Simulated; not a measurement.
# BO (doublet): one geometry, many settings at distance B1–O2 = 3.197 Å

What do other methods and options give for BO (doublet) at this geometry, and how long do they take?

Program: an electronic-structure code, Gaussian basis. Level of theory: the settings change from run to run. These are calculated values, not measurements.

22 further runs of the same task are left out: 4 for a known fault of the program, 15 that didn't finish, 3 set aside as unsound or not needed.

**1. The geometry**

The geometry derives from a PBE0/def2-TZVP stationary point (not a proven minimum). One bond is set to the value named and the two fragments are kept rigid.

2 atoms, charge 0, spin multiplicity 2.

Atoms are counted from 1 here; the program's logs count them from 0.

No contacts short enough for the rule that draws bonds.

**2. CCSDT on ROHF/def2-SVP**

Input file in.yaml:

```yaml
crystal:
  periodic: [false, false, false]
  atoms:
    - {symbol: B, position_ang: [0.000000, 0.000000, 0.000000]}
    - {symbol: O, position_ang: [0.000000, 0.000000, 3.197000]}
basis:
  gaussian: {orbitals: def2-SVP}
magnetization: {spin_polarized: false, initial_magnetization: 1}
correlation: {method: ccsdt, electrons: valence}
```

Command:

```
$ dft run in.yaml --threads 1 --pin off --events-out ev --progress --plain --max-ram 2393MiB
```

What it wrote, cut to the lines that bear on the results:

```text
Functional definition: HF
  name "HF"
  cite "Fock, Z. Phys. 61, 126 (1930) doi:10.1007/BF01340294"
  parent pbe
[...]
425 factors; integrals over basis functions are off by at most 5.5e-8 eV
[...]
mean field -2696.51105857 eV, -99.0949536415 hartree, gradient 6.5e-6 eV, S^2 0.750000; 26 other end points of the search recorded, 0 dependent functions left out
[...]
determinant -2696.51105857 eV, -99.0949536415 hartree, with singles and doubles -2702.23844366 eV, -99.3054311616 hartree
determinant -2696.41530018 eV, -99.0914345855 hartree, with singles and doubles -2702.17093886 eV, -99.3029504057 hartree
determinant -2696.38768403 eV, -99.0904197111 hartree, with singles and doubles -2702.13998730 eV, -99.3018129569 hartree
determinant -2696.34743145 eV, -99.0889404559 hartree, with singles and doubles -2702.07203325 eV, -99.2993156916 hartree
determinant -2696.25752828 eV, -99.0856365753 hartree, with singles and doubles -2702.03980428 eV, -99.2981312989 hartree
determinant -2696.21222187 eV, -99.0839715953 hartree, with singles and doubles -2703.53299349 eV, -99.3530049902 hartree
determinant -2693.88777378 eV, -98.9985497037 hartree, with singles and doubles -2700.15542566 eV, -99.2288816620 hartree
determinant -2696.21222187 eV, -99.0839715953 hartree, with singles and doubles -2704.61477604 eV, -99.3927597657 hartree
determinant -2694.57974699 eV, -99.0239792500 hartree, with singles and doubles -2703.93855694 eV, -99.3679091722 hartree
determinant -2694.57974699 eV, -99.0239792500 hartree, with singles and doubles -2704.62687246 eV, -99.3932043009 hartree
unrestricted determinant -2699.96708129 eV, -99.2219601339 hartree, S^2 1.7614
2 core orbitals not correlated: weight in the atoms' cores, before any rotation towards them, 1.000 or more for the frozen orbitals, at most 0.000 for the correlated occupied ones
reference -2696.21222187 eV, -99.0839715953 hartree; 5, 4 occupied and 21, 22 virtual orbitals, 425 factors
second order -6.17601736 eV of doubles, -0.08172105 eV of singles
cycle   1  -8.40254507 eV  change    9.1e-6 eV  update   4.3e-2
[...]
cycle 120  -8.61153050 eV  change    3.9e-7 eV  update   3.8e-7
WARN: these amplitudes may be one of several solutions (largest doubles amplitude 0.69, level shift 4.02 eV)
Total energy: -2704.82375236 eV, -99.4004395039 hartree
```

Wall time 17 s (1 thread of Arm Neoverse V1, shared host).

From the report: correlation -8.6115 eV; T1 0.167; largest double amplitude 0.69. The report flags that the cluster equations may have other roots.

**3. CASSCF(3,3)/6-31++G****

Input file in.yaml:

```yaml
crystal:
  periodic: [false, false, false]
  atoms:
    - {symbol: B, position_ang: [0.000000, 0.000000, 0.000000]}
    - {symbol: O, position_ang: [0.000000, 0.000000, 3.197000]}
basis:
  gaussian: {orbitals: "6-31++G**"}
magnetization: {spin_polarized: false, initial_magnetization: 1}
correlation: {active_space: {window: {electrons: 3, orbitals: 3}}}
accuracy: high
output: {forces: true}
```

Same command.

What it wrote, cut to the lines that bear on the results:

```text
Functional definition: HF
  name "HF"
  cite "Fock, Z. Phys. 61, 126 (1930) doi:10.1007/BF01340294"
  parent pbe
[...]
602 factors; integrals over basis functions are off by at most 3.0e-9 eV
[...]
mean field -2699.20590831 eV, -99.1939875429 hartree, gradient 9.6e-8 eV, S^2 0.750000; 27 other end points of the search recorded, 0 dependent functions left out
reference -2699.20590831 eV, -99.1939875429 hartree; 7, 6 occupied and 31, 32 virtual orbitals, 602 factors
state -2702.31543429 eV, -99.3082605150 hartree
[...]
Total energy: -2702.31543429 eV, -99.3082605150 hartree
Atom 0 at     0.000000     0.000000     0.000000 Å, force     0.000000     0.000000     0.208134 eV/Å
Atom 1 at     0.000000     0.000000     3.197000 Å, force    -0.000000    -0.000000    -0.208134 eV/Å
Dipole moment:    -0.000000    -0.000000    -0.083401 e Å
```

Wall time 3.8 s (1 thread of Arm Neoverse V1, shared host).

From the report: 9 determinants; active occupations 1.25, 1.00, 0.75.

**4. CASSCF(9,7)/6-31G**

Input file in.yaml:

```yaml
crystal:
  periodic: [false, false, false]
  atoms:
    - {symbol: B, position_ang: [0.000000, 0.000000, 0.000000]}
    - {symbol: O, position_ang: [0.000000, 0.000000, 3.197000]}
basis:
  gaussian: {orbitals: 6-31G}
magnetization: {spin_polarized: false, initial_magnetization: 1}
correlation: {active_space: {window: {electrons: 9, orbitals: 7}, states: [{multiplicity: 2, weights: [1, 0.5, 1]}], root: 2}}
output: {forces: true}
```

Launched as before.

What it wrote, cut to the lines that bear on the results:

```text
Functional definition: HF
  name "HF"
  cite "Fock, Z. Phys. 61, 126 (1930) doi:10.1007/BF01340294"
  parent pbe
[...]
323 factors; integrals over basis functions are off by at most 3.0e-8 eV
[...]
mean field -2698.86069380 eV, -99.1813011436 hartree, gradient 4.9e-6 eV, S^2 0.750000; 22 other end points of the search recorded, 0 dependent functions left out
reference -2698.86069380 eV, -99.1813011436 hartree; 7, 6 occupied and 11, 12 virtual orbitals, 323 factors
state -2702.60189177 eV, -99.3187876332 hartree
state -2702.56266182 eV, -99.3173459592 hartree
state -2702.48200327 eV, -99.3143818121 hartree
[...]
Total energy: -2702.48200327 eV, -99.3143818121 hartree
Atom 0 at     0.000000     0.000000     0.000000 Å, force     0.000000    -0.000000    -0.036531 eV/Å
Atom 1 at     0.000000     0.000000     3.197000 Å, force    -0.000000     0.000000     0.036531 eV/Å
Dipole moment:     0.000000     0.000000     0.010725 e Å
```

Wall time 16 s (1 thread of Arm Neoverse V1, shared host).

From the report: 735 determinants; active occupations (of the averaged states) 2.00, 1.93, 1.80, 1.18, 1.09, 0.54, 0.46.

**5. All runs side by side**

 † marks a result that the program doubts.

```csv
level,correlated,functions,energy (eV),time
CCSDT on ROHF/def2-SVP †,valence,28,-2704.8238,17 s
"CASSCF(3,3)/6-31++G**",,38,-2702.3154,3.8 s
"CASSCF(9,7)/6-31G (excited root 2 of an average)",,18,-2702.4820,16 s
```

**6. Summary of results**

| quantity | value |
| --- | --- |
| runs | 3 |
| quickest | CASSCF(3,3)/6-31++G**, 3.8 s |
| slowest | CCSDT on ROHF/def2-SVP †, 17 s |

What this shows: Total energies in different bases, with other cores or another treatment of relativity can't be set against each other. CCSDT on ROHF/def2-SVP † took 4 times as long as CASSCF(3,3)/6-31++G**; the jobs differ in more than the method.
